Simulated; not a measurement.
Task: InSe in space group P6_3/mmc (No. 194; In on 4f, Se on 4f) is relaxed with DFT-PBE with PAW potentials. What lattice parameters of the conventional cell result?

Result: a = 4.088 Å, c = 18.598 Å.

Task: Give the free coordinates with the occupied sites.

Result: In one choice of origin and axes:

```
atom  site  symmetry       x       y       z
----  ----  --------  ------  ------  ------
In      4f       3m.  0.3333  0.6667  0.1740
Se      4f       3m.  0.6667  0.3333  0.1056
```

Task: Is it a metal or does it have a gap at this level?

Result: A gap of 0.76 eV, direct.

Measured, for comparison: gap (eV) 1.17 [temperature not stated; as given in Sangtae Kim, Miso Lee, Changho Hong et al., Scientific Data (2020), doi:10.1038/s41597-020-00723-8] against 0.76 (no spin–orbit coupling). The calculation is for a static lattice.

Symmetry was held in the PBE relaxation. A crystal of weakly bound layers computed without a dispersion correction: the cell and the soft elastic constants depend strongly on that. Spin–orbit coupling is left out wherever it is not named.

Potentials: the earlier of the program's two PAW sets.
